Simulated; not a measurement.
KBr (rock salt, Fm-3m), PBE in a plane-wave PAW code, all energies at zero smearing, with the estimated change up to a 700 eV cutoff added, with one set of potentials and settings (totals compare only within such a set). Cell of 2 atoms (1 K, 1 Br): -4324.505 eV.

| element | reference phase | E (eV/atom) |
|---|---|---|
| K | Im-3m, 1 atoms in the cell | -1537.7858 |
| Br | Cmce, 4 atoms in the cell | -2783.1821 |

Formation energy per atom, worked out: (-4324.505 − 1×(-1537.7858) − 1×(-2783.1821))/2 = -1.768 eV/atom (-171 kJ per mol of atoms), at 0 K, without zero-point energy or fitted corrections.

Measured, for comparison: ΔH_f (eV/atom) -2.04 [room temperature; 298 K; as given in Amanda Wang, Ryan Kingsbury, Matthew McDermott et al., Scientific Reports (2021), doi:10.1038/s41598-021-94550-5] against -1.77. The calculation is for a static lattice.

The PBE relaxation kept the symmetry of its start. The references are the lowest solids computed at this level, not always the standard phases.

Potentials: the later of the program's two PAW sets.
